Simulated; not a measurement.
# PH₂+ (triplet): correlated methods under varied settings at distance P1–H2 = 4.794 Å

Aim: run PH₂+ (triplet) at one geometry under a spread of methods and options, and see what each costs and gives.

The runs use an electronic-structure code, Gaussian basis; the settings change from run to run.

20 further runs of the same task are left out: 16 that didn't finish, 4 set aside as unsound or not needed.

## Step 1: What is computed

The geometry derives from a PBE0/def2-TZVP stationary point (not a proven minimum). One bond is set to the value named and the two fragments are kept rigid.

3 atoms, charge 1, spin multiplicity 3.

Atoms are counted from 1 here; the program's logs count them from 0.

Bond lengths: P1–H3 1.416 Å.

## Step 2: CCSD(T) on UHF/6-31++G**

The input, in.yaml:

```yaml
crystal:
  periodic: [false, false, false]
  atoms:
    - {symbol: P, position_ang: [0.000000, -0.091686, 0.090358]}
    - {symbol: H, position_ang: [0.000000, 2.224920, -4.106757]}
    - {symbol: H, position_ang: [0.000000, 0.592579, 1.330076]}
basis:
  gaussian: {orbitals: "6-31++G**", fitting: {mean_field: def2-universal-jkfit}}
total_charge: 1
magnetization: {spin_polarized: true, initial_magnetization: 2}
correlation: {method: ccsd_t, electrons: outside_noble_gas}
scf: {lower_state_search: off}
```

The run is started by

```bash
dft run in.yaml --threads 1 --pin off --events-out ev --progress --plain --max-ram 2393MiB
```

What it wrote:

```text
Functional definition: HF
  name "HF"
  cite "Fock, Z. Phys. 61, 126 (1930) doi:10.1007/BF01340294"
  parent pbe
  exchange = exact_x
  correlation = 0
these checks for a lower state are left out or cut short: stability, starts, cluster_reference, orbital_swaps, neighbouring_geometries, increment
164 factors; integrals over basis functions are off by at most 5.0e-1 eV
mean field evaluation 1: about -9285.7570 eV, gradient 9.2e0 eV
mean field evaluation 2: about -9276.7102 eV, gradient 2.5e1 eV
mean field evaluation 4: about -9286.6961 eV, gradient 1.3e0 eV
mean field evaluation 8: about -9286.7992 eV, gradient 1.2e0 eV
mean field evaluation 16: about -9290.2632 eV, gradient 6.5e-3 eV
mean field -9290.26319267 eV, -341.4108751640 hartree, gradient 1.9e-6 eV, S^2 2.010460; 0 other end points of the search recorded, 0 dependent functions left out
5 core orbitals not correlated: weight in the atoms' cores, before any rotation towards them, 1.000 or more for the frozen orbitals, at most 0.000 for the correlated occupied ones
reference -9290.26319267 eV, -341.4108751640 hartree; 4, 2 occupied and 26, 28 virtual orbitals, 164 factors
second order -1.86665080 eV of doubles, -0.00000000 eV of singles
cycle   1  -2.29719054 eV  change   -4.3e-1 eV  update   5.4e-2
cycle   2  -2.50814766 eV  change   -2.1e-1 eV  update   2.4e-2
cycle   3  -2.51824346 eV  change   -1.0e-2 eV  update   6.0e-3
cycle   4  -2.52013897 eV  change   -1.9e-3 eV  update   1.5e-3
cycle   5  -2.51966683 eV  change    4.7e-4 eV  update   5.8e-4
cycle   6  -2.51955171 eV  change    1.2e-4 eV  update   2.4e-4
cycle   7  -2.51970209 eV  change   -1.5e-4 eV  update   1.1e-4
cycle   8  -2.51959375 eV  change    1.1e-4 eV  update   7.4e-5
cycle   9  -2.51967433 eV  change   -8.1e-5 eV  update   4.4e-5
cycle  10  -2.51965328 eV  change    2.1e-5 eV  update   1.9e-5
cycle  11  -2.51965409 eV  change   -8.1e-7 eV  update   9.2e-6
cycle  12  -2.51965129 eV  change    2.8e-6 eV  update   4.5e-6
perturbative correction -0.04296198 eV, -0.0015788236 hartree
Total energy: -9292.82580594 eV, -341.5050494648 hartree
Checks for a lower state left out: stability, starts, cluster_reference, orbital_swaps, neighbouring_geometries, increment
```

It took 0.3 s on 1 thread of Arm Neoverse V2, shared host.

From the report: ⟨S²⟩ of the determinant 2.010 (pure triplet: 2.00); correlation -2.5626 eV; T1 0.012; largest double amplitude 0.07.

## Step 3: CCSDT(Q) on ROHF/def2-mTZVP

The input, in.yaml:

```yaml
crystal:
  periodic: [false, false, false]
  atoms:
    - {symbol: P, position_ang: [0.000000, -0.091686, 0.090358]}
    - {symbol: H, position_ang: [0.000000, 2.224920, -4.106757]}
    - {symbol: H, position_ang: [0.000000, 0.592579, 1.330076]}
basis:
  gaussian: {orbitals: def2-mTZVP}
total_charge: 1
magnetization: {spin_polarized: false, initial_magnetization: 2}
correlation: {method: ccsdt_q, electrons: valence}
accuracy: high
output: {forces: true}
```

Launched as before.

What it wrote:

```text
Functional definition: HF
  name "HF"
  cite "Fock, Z. Phys. 61, 126 (1930) doi:10.1007/BF01340294"
  parent pbe
  exchange = exact_x
  correlation = 0
437 factors; integrals over basis functions are off by at most 3.4e-9 eV
mean field evaluation 1: about -9286.3240 eV, gradient 1.1e1 eV
mean field evaluation 2: about -9286.3271 eV, gradient 1.1e1 eV
mean field evaluation 4: about -9290.3957 eV, gradient 6.7e0 eV
mean field evaluation 8: about -9290.6121 eV, gradient 1.5e0 eV
mean field evaluation 16: about -9290.6221 eV, gradient 3.4e-5 eV
mean field evaluation 32: about -9290.6226 eV, gradient 5.8e-3 eV
mean field evaluation 64: about -9290.6221 eV, gradient 4.2e-7 eV
mean field evaluation 96: about -9290.6227 eV, gradient 2.0e-3 eV
mean field evaluation 128: about -9290.6221 eV, gradient 3.7e-1 eV
mean field evaluation 160: about -9286.3133 eV, gradient 2.3e0 eV
mean field -9290.62273235 eV, -341.4240880036 hartree, gradient 4.1e-8 eV, S^2 2.000000; 8 other end points of the search recorded, 0 dependent functions left out
mean field evaluation 192: about -9290.7408 eV, gradient 4.0e-2 eV
mean field evaluation 224: about -9290.5874 eV, gradient 1.4e0 eV
mean field evaluation 256: about -9290.7380 eV, gradient 5.4e-1 eV
mean field evaluation 288: about -9288.3331 eV, gradient 7.9e-1 eV
determinant -9290.62273235 eV, -341.4240880036 hartree, with singles and doubles -9293.13449971 eV, -341.5163937515 hartree
determinant -9290.62206013 eV, -341.4240633000 hartree, with singles and doubles -9293.13382390 eV, -341.5163689159 hartree
determinant -9290.62273235 eV, -341.4240880036 hartree, with singles and doubles -9293.13528714 eV, -341.5164226891 hartree
determinant -9290.62206013 eV, -341.4240633000 hartree, with singles and doubles -9293.13464446 eV, -341.5163990710 hartree
5 core orbitals not correlated: weight in the atoms' cores, before any rotation towards them, 1.000 or more for the frozen orbitals, at most 0.000 for the correlated occupied ones
reference -9290.62273235 eV, -341.4240880036 hartree; 4, 2 occupied and 19, 21 virtual orbitals, 437 factors
second order -1.79930303 eV of doubles, -0.07175622 eV of singles
cycle   1  -2.30086125 eV  change   -4.3e-1 eV  update   5.6e-2
cycle   2  -2.55185666 eV  change   -2.5e-1 eV  update   2.5e-2
cycle   3  -2.57120112 eV  change   -1.9e-2 eV  update   6.9e-3
cycle   4  -2.57306303 eV  change   -1.9e-3 eV  update   2.1e-3
cycle   5  -2.57166298 eV  change    1.4e-3 eV  update   9.5e-4
cycle   6  -2.57188837 eV  change   -2.3e-4 eV  update   3.8e-4
cycle   7  -2.57216627 eV  change   -2.8e-4 eV  update   1.3e-4
cycle   8  -2.57212220 eV  change    4.4e-5 eV  update   4.2e-5
cycle   9  -2.57209592 eV  change    2.6e-5 eV  update   1.8e-5
cycle  10  -2.57210967 eV  change   -1.4e-5 eV  update   9.5e-6
cycle  11  -2.57211188 eV  change   -2.2e-6 eV  update   6.0e-6
cycle  12  -2.57211131 eV  change    5.7e-7 eV  update   4.7e-6
cycle  13  -2.57210792 eV  change    3.4e-6 eV  update   3.8e-6
cycle  14  -2.57211080 eV  change   -2.9e-6 eV  update   2.9e-6
cycle  15  -2.57211117 eV  change   -3.7e-7 eV  update   1.4e-6
cycle  16  -2.57211080 eV  change    3.7e-7 eV  update   7.4e-7
cycle  17  -2.57211026 eV  change    5.4e-7 eV  update   5.5e-7
cycle  18  -2.57210984 eV  change    4.2e-7 eV  update   4.5e-7
cycle  19  -2.57211019 eV  change   -3.5e-7 eV  update   3.1e-7
cycle  20  -2.57211040 eV  change   -2.1e-7 eV  update   1.5e-7
cycle  21  -2.57211037 eV  change    2.7e-8 eV  update   7.8e-8
cycle  22  -2.57211035 eV  change    2.0e-8 eV  update   4.3e-8
cycle  23  -2.57211035 eV  change    4.7e-9 eV  update   3.2e-8
cycle  24  -2.57211032 eV  change    2.4e-8 eV  update   2.6e-8
cycle  25  -2.57211031 eV  change    6.5e-9 eV  update   1.8e-8
cycle  26  -2.57211031 eV  change    7.4e-9 eV  update   1.6e-8
cycle  27  -2.57211030 eV  change    7.5e-9 eV  update   8.9e-9
cycle  28  -2.57211030 eV  change  -1.6e-10 eV  update   5.1e-9
cycle  29  -2.57211030 eV  change   -2.6e-9 eV  update   3.4e-9
cycle  30  -2.57211030 eV  change   -1.7e-9 eV  update   2.7e-9
cycle  31  -2.57211030 eV  change   3.0e-10 eV  update   2.2e-9
cycle  32  -2.57211030 eV  change    1.5e-9 eV  update   1.7e-9
cycle  33  -2.57211030 eV  change   2.1e-10 eV  update   1.3e-9
cycle  34  -2.57211030 eV  change  -2.4e-10 eV  update   1.1e-9
cycle  35  -2.57211030 eV  change  -2.0e-10 eV  update  9.3e-10
cycle  36  -2.57211030 eV  change  -5.7e-11 eV  update   1.0e-9
cycle  37  -2.57211030 eV  change   4.0e-11 eV  update  6.1e-10
perturbative correction -0.00083707 eV, -0.0000307617 hartree
the calculation of the forces begins
Total energy: -9293.19567972 eV, -341.5186420755 hartree
Atom 0 at     0.000000    -0.091686     0.090358 Å, force     0.000000    -0.209940    -0.383314 eV/Å
Atom 1 at     0.000000     2.224920    -4.106757 Å, force    -0.000000    -0.000941     0.001897 eV/Å
Atom 2 at     0.000000     0.592579     1.330076 Å, force    -0.000000     0.210881     0.381417 eV/Å
Dipole moment:     0.000000    -0.058341     0.384870 e Å
```

Run time: 15 s. Hardware: 1 thread of Arm Neoverse V2, shared host; peak memory 0.25 GiB.

From the report: correlation -2.5729 eV; T1 0.018; largest double amplitude 0.08.

## Step 4: CCSDT(Q) on UHF/6-31++G**

The input, in.yaml:

```yaml
crystal:
  periodic: [false, false, false]
  atoms:
    - {symbol: P, position_ang: [0.000000, -0.091686, 0.090358]}
    - {symbol: H, position_ang: [0.000000, 2.224920, -4.106757]}
    - {symbol: H, position_ang: [0.000000, 0.592579, 1.330076]}
basis:
  gaussian: {orbitals: "6-31++G**"}
total_charge: 1
magnetization: {spin_polarized: true, initial_magnetization: 2}
correlation: {method: ccsdt_q, electrons: outside_noble_gas}
output: {forces: true}
```

The command is unchanged.

What it wrote:

```text
Functional definition: HF
  name "HF"
  cite "Fock, Z. Phys. 61, 126 (1930) doi:10.1007/BF01340294"
  parent pbe
  exchange = exact_x
  correlation = 0
517 factors; integrals over basis functions are off by at most 2.6e-7 eV
mean field evaluation 1: about -9285.7543 eV, gradient 9.2e0 eV
mean field evaluation 2: about -9285.7576 eV, gradient 9.2e0 eV
mean field evaluation 4: about -9286.3861 eV, gradient 3.1e0 eV
mean field evaluation 8: about -9286.8520 eV, gradient 1.2e0 eV
mean field evaluation 16: about -9290.2633 eV, gradient 3.4e-2 eV
mean field evaluation 32: about -9286.8252 eV, gradient 1.2e0 eV
mean field evaluation 64: about -9289.3084 eV, gradient 1.2e-2 eV
mean field evaluation 96: about -9290.2633 eV, gradient 1.1e-2 eV
mean field evaluation 128: about -9289.3075 eV, gradient 1.0e-1 eV
mean field evaluation 160: about -9289.3084 eV, gradient 1.5e-3 eV
mean field evaluation 192: about -9287.8749 eV, gradient 6.5e-3 eV
mean field evaluation 224: about -9289.3084 eV, gradient 1.8e-3 eV
mean field evaluation 256: about -9287.9571 eV, gradient 2.2e-2 eV
mean field evaluation 288: about -9290.2623 eV, gradient 6.6e-2 eV
mean field evaluation 320: about -9289.3084 eV, gradient 7.2e-3 eV
mean field evaluation 352: about -9287.8742 eV, gradient 5.2e-1 eV
mean field evaluation 384: about -9287.9458 eV, gradient 8.4e-1 eV
mean field evaluation 416: about -9290.2593 eV, gradient 4.1e-2 eV
mean field -9290.26328734 eV, -341.4108786433 hartree, gradient 3.6e-6 eV, S^2 2.010460; 16 other end points of the search recorded, 0 dependent functions left out
determinant -9290.26328734 eV, -341.4108786433 hartree, with singles and doubles -9292.78403388 eV, -341.5035143698 hartree
determinant -9290.26247709 eV, -341.4108488670 hartree, with singles and doubles -9292.78337235 eV, -341.5034900591 hartree
determinant -9289.30839356 eV, -341.3757869438 hartree, with singles and doubles -9291.25698064 eV, -341.4473961983 hartree
determinant -9287.95707938 eV, -341.3261270637 hartree, with singles and doubles -9290.29100337 eV, -341.4118971883 hartree
determinant -9287.87490639 eV, -341.3231072623 hartree, with singles and doubles -9290.39454800 eV, -341.4157023835 hartree
determinant -9287.87438472 eV, -341.3230880911 hartree, with singles and doubles -9290.39371877 eV, -341.4156719097 hartree
determinant -9286.85132984 eV, -341.2854915177 hartree, with singles and doubles -9290.41642014 eV, -341.4165061698 hartree
determinant -9290.26328734 eV, -341.4108786433 hartree, with singles and doubles -9292.78240827 eV, -341.5034546296 hartree
determinant -9290.26247709 eV, -341.4108488670 hartree, with singles and doubles -9292.78176441 eV, -341.5034309684 hartree
determinant -9289.30839356 eV, -341.3757869438 hartree, with singles and doubles -9291.25590116 eV, -341.4473565281 hartree
determinant -9287.95707938 eV, -341.3261270637 hartree, with singles and doubles -9290.29395933 eV, -341.4120058181 hartree
determinant -9287.87490639 eV, -341.3231072623 hartree, with singles and doubles -9290.40230621 eV, -341.4159874923 hartree
determinant -9287.87438472 eV, -341.3230880911 hartree, with singles and doubles -9290.40161531 eV, -341.4159621023 hartree
determinant -9286.85132984 eV, -341.2854915177 hartree, with singles and doubles -9290.41496042 eV, -341.4164525259 hartree
determinant -9290.26328734 eV, -341.4108786433 hartree, with singles and doubles -9292.78238221 eV, -341.5034536721 hartree
determinant -9290.26247709 eV, -341.4108488670 hartree, with singles and doubles -9292.78173332 eV, -341.5034298256 hartree
determinant -9286.85132984 eV, -341.2854915177 hartree, with singles and doubles -9292.78262188 eV, -341.5034624799 hartree
5 core orbitals not correlated: weight in the atoms' cores, before any rotation towards them, 1.000 or more for the frozen orbitals, at most 0.000 for the correlated occupied ones
reference -9290.26328734 eV, -341.4108786433 hartree; 4, 2 occupied and 26, 28 virtual orbitals, 517 factors
second order -1.86839739 eV of doubles, -0.00000000 eV of singles
cycle   1  -2.29716684 eV  change   -4.3e-1 eV  update   5.6e-2
cycle   2  -2.55975962 eV  change   -2.6e-1 eV  update   2.6e-2
cycle   3  -2.57329555 eV  change   -1.4e-2 eV  update   6.6e-3
cycle   4  -2.57518776 eV  change   -1.9e-3 eV  update   2.1e-3
cycle   5  -2.57443171 eV  change    7.6e-4 eV  update   1.0e-3
cycle   6  -2.57433465 eV  change    9.7e-5 eV  update   4.1e-4
cycle   7  -2.57465303 eV  change   -3.2e-4 eV  update   1.5e-4
cycle   8  -2.57459550 eV  change    5.8e-5 eV  update   7.5e-5
cycle   9  -2.57456240 eV  change    3.3e-5 eV  update   5.2e-5
cycle  10  -2.57460325 eV  change   -4.1e-5 eV  update   3.6e-5
cycle  11  -2.57461348 eV  change   -1.0e-5 eV  update   2.3e-5
cycle  12  -2.57459925 eV  change    1.4e-5 eV  update   1.5e-5
cycle  13  -2.57458395 eV  change    1.5e-5 eV  update   9.3e-6
cycle  14  -2.57459005 eV  change   -6.1e-6 eV  update   5.9e-6
cycle  15  -2.57459351 eV  change   -3.5e-6 eV  update   2.9e-6
cycle  16  -2.57459368 eV  change   -1.7e-7 eV  update   1.7e-6
cycle  17  -2.57459261 eV  change    1.1e-6 eV  update   1.2e-6
cycle  18  -2.57459211 eV  change    5.0e-7 eV  update   8.7e-7
cycle  19  -2.57459228 eV  change   -1.7e-7 eV  update   7.2e-7
cycle  20  -2.57459293 eV  change   -6.5e-7 eV  update   5.9e-7
cycle  21  -2.57459277 eV  change    1.6e-7 eV  update   4.3e-7
cycle  22  -2.57459241 eV  change    3.6e-7 eV  update   2.5e-7
cycle  23  -2.57459242 eV  change   -2.7e-9 eV  update   1.7e-7
cycle  24  -2.57459238 eV  change    3.2e-8 eV  update   1.2e-7
cycle  25  -2.57459245 eV  change   -6.3e-8 eV  update   9.3e-8
cycle  26  -2.57459250 eV  change   -5.4e-8 eV  update   7.4e-8
cycle  27  -2.57459250 eV  change    3.9e-9 eV  update   5.1e-8
cycle  28  -2.57459250 eV  change   2.3e-10 eV  update   4.1e-8
cycle  29  -2.57459247 eV  change    2.5e-8 eV  update   2.5e-8
cycle  30  -2.57459246 eV  change    7.6e-9 eV  update   1.7e-8
cycle  31  -2.57459247 eV  change   -2.2e-9 eV  update   1.6e-8
cycle   1  -2.57459245 eV  update   2.5e-8
cycle   2  -2.57459244 eV  change    3.1e-9 eV  update   9.7e-9
cycle   3  -2.57459244 eV  change    1.2e-9 eV  update   5.6e-9
cycle   4  -2.57459244 eV  change   9.9e-10 eV  update   4.2e-9
cycle   5  -2.57459244 eV  change   3.1e-10 eV  update   2.9e-9
cycle   6  -2.57459244 eV  change  -2.9e-10 eV  update   2.2e-9
cycle   7  -2.57459244 eV  change  -6.3e-10 eV  update   1.7e-9
cycle   8  -2.57459244 eV  change  -3.0e-11 eV  update   1.2e-9
cycle   9  -2.57459244 eV  change   3.0e-10 eV  update  8.6e-10
cycle  10  -2.57459244 eV  change   1.6e-10 eV  update  6.5e-10
perturbative correction -0.00104479 eV, -0.0000383953 hartree
the calculation of the forces begins
Total energy: -9292.83892458 eV, -341.5055315657 hartree
Atom 0 at     0.000000    -0.091686     0.090358 Å, force    -0.000000    -0.052630    -0.100349 eV/Å
Atom 1 at     0.000000     2.224920    -4.106757 Å, force    -0.000000    -0.001644     0.003383 eV/Å
Atom 2 at     0.000000     0.592579     1.330076 Å, force     0.000000     0.054275     0.096966 eV/Å
Dipole moment:     0.000000    -0.063860     0.366468 e Å
```

It took 39 s on 1 thread of Arm Neoverse V2, shared host; peak memory 0.37 GiB.

From the report: ⟨S²⟩ of the determinant 2.010 (pure triplet: 2.00); correlation -2.5756 eV; T1 0.012; largest double amplitude 0.08.

## Step 5: All runs side by side

| level | correlated | functions | energy (eV) | time |
| --- | --- | --- | --- | --- |
| CCSD(T) on UHF/6-31++G** | outside noble gas | 35 | -9292.8258 | 0.3 s |
| CCSDT(Q) on ROHF/def2-mTZVP | valence | 28 | -9293.1957 | 15 s |
| CCSDT(Q) on UHF/6-31++G** | outside noble gas | 35 | -9292.8389 | 39 s |

## Step 6: Outcome

| quantity | value |
| --- | --- |
| runs | 3 |
| quickest | CCSD(T) on UHF/6-31++G**, 0.3 s |
| slowest | CCSDT(Q) on UHF/6-31++G**, 39 s |

Total energies in different bases, with other cores or another treatment of relativity can't be set against each other. CCSDT(Q) on UHF/6-31++G** took 128 times as long as CCSD(T) on UHF/6-31++G**; the jobs differ in more than the method.
